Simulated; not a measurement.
# SiH2O (triplet): the correlation ladder, cc-pVTZ

Aim: climb from Hartree-Fock through coupled cluster and multireference methods for SiH2O (triplet) at one geometry and basis, and see what each rung misses.

Computed with an electronic-structure code, Gaussian basis. Level: cc-pVTZ, core rule «outside noble gas», up to 6 orbitals frozen.

Plan: UHF; CCSD(T) on ROHF; CCSD(T) on UHF; BCCD(T) on ROHF; CCSDT(Q) on ROHF; CCSDT(Q) on UHF; CASSCF and MRCISD+Q, 12 electrons in 10 orbitals; CASSCF and NEVPT2, 12 electrons in 10 orbitals.

10 further runs of the same task are left out: 4 for a known fault of the program, 6 set aside as unsound or not needed.

## (1) What is computed

The geometry is a PBE0/def2-TZVP stationary point (not a proven minimum).

4 atoms, charge 0, spin multiplicity 3.

Atoms are counted from 1 here; the program's logs count them from 0.

Bond lengths: Si1–O2 1.676 Å, Si1–H3 1.466 Å, Si1–H4 1.466 Å. Angles: O2–Si1–H3 114.7°, O2–Si1–H4 114.7°, H3–Si1–H4 130.6°.

Geometry (Å):

```xyz
4

Si    0.00000    0.00000    0.55499
O     0.00000    0.00000   -1.12143
H     0.00000    1.33195    1.16823
H     0.00000   -1.33195    1.16823
```

In the tables R marks a restricted open-shell determinant and U an unrestricted one; 'valence' is the active space of 12 electrons in 10 orbitals; energies count from the table's Hartree-Fock row.

## (2) UHF

Contents of in.yaml:

```yaml
crystal:
  periodic: [false, false, false]
  atoms:
    - {symbol: Si, position_ang: [0.000000, 0.000000, 0.554993]}
    - {symbol: O, position_ang: [0.000000, 0.000000, -1.121434]}
    - {symbol: H, position_ang: [0.000000, 1.331946, 1.168229]}
    - {symbol: H, position_ang: [0.000000, -1.331946, 1.168229]}
basis:
  gaussian: {orbitals: cc-pVTZ}
magnetization: {spin_polarized: true, initial_magnetization: 2}
hamiltonian: {xc: hf}
output: {orbitals: {seedname: orbitals}}
```

Run with:

```bash
$ dft run in.yaml --threads 1 --pin off --events-out ev --progress --plain --max-ram 2816MiB --backend cpu
```

What it wrote:

```text
Functional definition: HF
  name "HF"
  cite "Fock, Z. Phys. 61, 126 (1930) doi:10.1007/BF01340294"
  parent pbe
  exchange = exact_x
  correlation = 0
691 factors; their error is unknown
mean field evaluation 1: about -9925.0183 eV, gradient 2.2e1 eV
mean field evaluation 2: about -9927.4715 eV, gradient 2.0e1 eV
mean field evaluation 4: about -9929.4424 eV, gradient 1.8e0 eV
mean field evaluation 8: about -9929.7167 eV, gradient 1.6e-1 eV
mean field evaluation 16: about -9929.7169 eV, gradient 3.3e-6 eV
mean field evaluation 32: about -9929.5276 eV, gradient 1.7e-1 eV
mean field evaluation 64: about -9925.9773 eV, gradient 6.4e0 eV
mean field -9929.71689975 eV, -364.9103654621 hartree, gradient 3.1e-6 eV, S^2 2.026996; 4 other end points of the search recorded, 0 dependent functions left out
reference -9929.71689975 eV, -364.9103654621 hartree; 13, 11 occupied and 79, 81 virtual orbitals, 691 factors
Total energy: -9929.71689975 eV, -364.9103654621 hartree
```

It took 2.5 s on 1 thread of AMD EPYC 7R13, shared host.

From the report: ⟨S²⟩ of the determinant 2.027 (pure triplet: 2.00).

## (3) CCSD(T) on ROHF

in.yaml: that of step 2 with these lines changed.

```diff
@@ -9,4 +9,3 @@
   gaussian: {orbitals: cc-pVTZ}
-magnetization: {spin_polarized: true, initial_magnetization: 2}
-hamiltonian: {xc: hf}
-output: {orbitals: {seedname: orbitals}}
+magnetization: {spin_polarized: false, initial_magnetization: 2}
+correlation: {method: ccsd_t, electrons: outside_noble_gas}
```

Run with:

```bash
$ dft run in.yaml --threads 2 --pin off --events-out ev --progress --plain --max-ram 16896MiB --backend cuda --devices 0, --max-vram 18GiB
```

What it wrote, cut to the lines that bear on the results:

```text
Functional definition: HF
  name "HF"
  cite "Fock, Z. Phys. 61, 126 (1930) doi:10.1007/BF01340294"
  parent pbe
[...]
536 factors; integrals over basis functions are off by at most 1.6e-3 eV
[...]
mean field -9929.46998759 eV, -364.9012916075 hartree, gradient 1.7e-6 eV, S^2 2.000000; 17 other end points of the search recorded, 0 dependent functions left out
[...]
determinant -9929.46998759 eV, -364.9012916075 hartree, with singles and doubles -9938.65001618 eV, -365.2386514356 hartree
determinant -9929.26881745 eV, -364.8938987412 hartree, with singles and doubles -9938.35661730 eV, -365.2278692258 hartree
determinant -9927.36893070 eV, -364.8240791908 hartree, with singles and doubles -9936.65330321 eV, -365.1652735874 hartree
determinant -9926.40774198 eV, -364.7887561568 hartree, with singles and doubles -9935.88830312 eV, -365.1371603528 hartree
determinant -9926.21807240 eV, -364.7817859283 hartree, with singles and doubles -9935.58317434 eV, -365.1259470767 hartree
determinant -9926.02317166 eV, -364.7746234585 hartree, with singles and doubles -9935.36792207 eV, -365.1180367017 hartree
determinant -9929.46998759 eV, -364.9012916075 hartree, with singles and doubles -9938.56804947 eV, -365.2356392148 hartree
determinant -9929.26881745 eV, -364.8938987412 hartree, with singles and doubles -9938.27308795 eV, -365.2247995788 hartree
6 core orbitals not correlated: weight in the atoms' cores, before any rotation towards them, 1.000 or more for the frozen orbitals, at most 0.000 for the correlated occupied ones
reference -9929.46998759 eV, -364.9012916075 hartree; 7, 5 occupied and 79, 81 virtual orbitals, 536 factors
second order -8.12856755 eV of doubles, -0.14635270 eV of singles
cycle   1  -9.09806326 eV  change   -1.4e-6 eV  update   1.6e-6
perturbative correction -0.29512002 eV, -0.0108454608 hartree
Total energy: -9938.86317088 eV, -365.2464847262 hartree
```

It took 14 s on 1 × H100 (card shared with other runs) with 2 threads of AMD EPYC 7R13, shared host; peak host memory 0.81 GiB.

From the report: correlation -9.3932 eV; T1 0.025; largest double amplitude 0.05.

## (4) CCSD(T) on UHF

in.yaml: that of step 3 with these lines changed.

```diff
@@ -9,3 +9,3 @@
   gaussian: {orbitals: cc-pVTZ}
-magnetization: {spin_polarized: false, initial_magnetization: 2}
+magnetization: {spin_polarized: true, initial_magnetization: 2}
 correlation: {method: ccsd_t, electrons: outside_noble_gas}
```

Same command.

What it wrote, cut to the lines that bear on the results:

```text
Functional definition: HF
  name "HF"
  cite "Fock, Z. Phys. 61, 126 (1930) doi:10.1007/BF01340294"
  parent pbe
[...]
536 factors; integrals over basis functions are off by at most 1.6e-3 eV
[...]
mean field -9929.71717495 eV, -364.9103755755 hartree, gradient 2.9e-6 eV, S^2 2.026996; 10 other end points of the search recorded, 0 dependent functions left out
determinant -9929.71717495 eV, -364.9103755755 hartree, with singles and doubles -9938.64109758 eV, -365.2383236833 hartree
determinant -9929.52607868 eV, -364.9033529171 hartree, with singles and doubles -9938.34878709 eV, -365.2275814709 hartree
determinant -9927.61304618 eV, -364.8330502691 hartree, with singles and doubles -9936.64730193 eV, -365.1650530444 hartree
determinant -9926.64705458 eV, -364.7975507329 hartree, with singles and doubles -9935.89406996 eV, -365.1373722800 hartree
determinant -9926.41053780 eV, -364.7888589013 hartree, with singles and doubles -9935.56836253 eV, -365.1254027529 hartree
determinant -9929.71717495 eV, -364.9103755755 hartree, with singles and doubles -9938.57375598 eV, -365.2358489249 hartree
determinant -9929.52607868 eV, -364.9033529171 hartree, with singles and doubles -9938.27958890 eV, -365.2250384843 hartree
6 core orbitals not correlated: weight in the atoms' cores, before any rotation towards them, 1.000 or more for the frozen orbitals, at most 0.000 for the correlated occupied ones
reference -9929.71717495 eV, -364.9103755755 hartree; 7, 5 occupied and 79, 81 virtual orbitals, 536 factors
second order -7.99346640 eV of doubles, -0.00000000 eV of singles
cycle   1  -8.85658271 eV  change   -1.7e-6 eV  update   2.1e-6
perturbative correction -0.28865237 eV, -0.0106077788 hartree
Total energy: -9938.86241003 eV, -365.2464567656 hartree
```

It took 3.5 s on 1 × H100 (card shared with other runs) with 2 threads of AMD EPYC 7R13, shared host; peak host memory 0.81 GiB.

From the report: ⟨S²⟩ of the determinant 2.027 (pure triplet: 2.00); correlation -9.1452 eV; T1 0.021; largest double amplitude 0.05.

## (5) BCCD(T) on ROHF

in.yaml: that of step 4 with these lines changed.

```diff
@@ -9,3 +9,3 @@
   gaussian: {orbitals: cc-pVTZ}
-magnetization: {spin_polarized: true, initial_magnetization: 2}
-correlation: {method: ccsd_t, electrons: outside_noble_gas}
+magnetization: {spin_polarized: false, initial_magnetization: 2}
+correlation: {method: bccd_t, electrons: outside_noble_gas}
```

Launched as before.

What it wrote, cut to the lines that bear on the results:

```text
Functional definition: HF
  name "HF"
  cite "Fock, Z. Phys. 61, 126 (1930) doi:10.1007/BF01340294"
  parent pbe
[...]
536 factors; integrals over basis functions are off by at most 1.6e-3 eV
[...]
mean field -9929.46998759 eV, -364.9012916075 hartree, gradient 1.7e-6 eV, S^2 2.000000; 17 other end points of the search recorded, 0 dependent functions left out
[...]
determinant -9929.46998759 eV, -364.9012916075 hartree, with singles and doubles -9938.65001618 eV, -365.2386514356 hartree
determinant -9929.26881745 eV, -364.8938987412 hartree, with singles and doubles -9938.35661730 eV, -365.2278692258 hartree
determinant -9927.36893070 eV, -364.8240791908 hartree, with singles and doubles -9936.65330321 eV, -365.1652735874 hartree
determinant -9926.40774198 eV, -364.7887561568 hartree, with singles and doubles -9935.88830312 eV, -365.1371603528 hartree
determinant -9926.21807240 eV, -364.7817859283 hartree, with singles and doubles -9935.58317434 eV, -365.1259470767 hartree
determinant -9926.02317166 eV, -364.7746234585 hartree, with singles and doubles -9935.36792207 eV, -365.1180367017 hartree
determinant -9929.46998759 eV, -364.9012916075 hartree, with singles and doubles -9938.56804947 eV, -365.2356392148 hartree
determinant -9929.26881745 eV, -364.8938987412 hartree, with singles and doubles -9938.27308795 eV, -365.2247995788 hartree
6 core orbitals not correlated: weight in the atoms' cores, before any rotation towards them, 1.000 or more for the frozen orbitals, at most 0.000 for the correlated occupied ones
reference -9929.46998759 eV, -364.9012916075 hartree; 7, 5 occupied and 79, 81 virtual orbitals, 536 factors
second order -8.12856755 eV of doubles, -0.14635270 eV of singles
cycle   1  -9.08065467 eV  change    1.7e-2 eV  update   7.2e-3
[...]
cycle   8  -9.08162082 eV  change    9.1e-6 eV  update   1.2e-5
perturbative correction -0.31235019 eV, -0.0114786579 hartree
Total energy: -9938.86395861 eV, -365.2465136749 hartree
```

It took 4.2 s on 1 × H100 (card shared with other runs) with 2 threads of AMD EPYC 7R13, shared host; peak host memory 0.81 GiB.

From the report: correlation -9.3940 eV; largest double amplitude 0.05.

(Part 1 of 2 ends here.)
